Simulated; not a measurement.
# Chalcopyrite AgGaSe2

Computed with LC-ωPBE (PAW).

Run with plane-wave cutoff 460 eV, 6×6×6 k mesh, Fermi–Dirac smearing 0.01 eV, no spin polarisation, scalar-relativistic PAW data made under PBE.

Cell: measured lattice: a = b = 5.9921 Å, c = 10.8830 Å, α = β = γ = 90.00°.

```
Item                           Result
--------  ---------------------------
band gap  6.11 eV (on the SCF k mesh)
```

Measured, for comparison: band gap 1.83 eV (temperature not stated, no zero-point or thermal correction, direct or pseudo-direct at Γ; as tabulated in Ghosh et al. (2024), arXiv:2401.16805).

Note: cell and atoms aren't relaxed at this level (largest force component 0.04 eV/Å, pressure -1.0 GPa).

Spin–orbit coupling is not included.
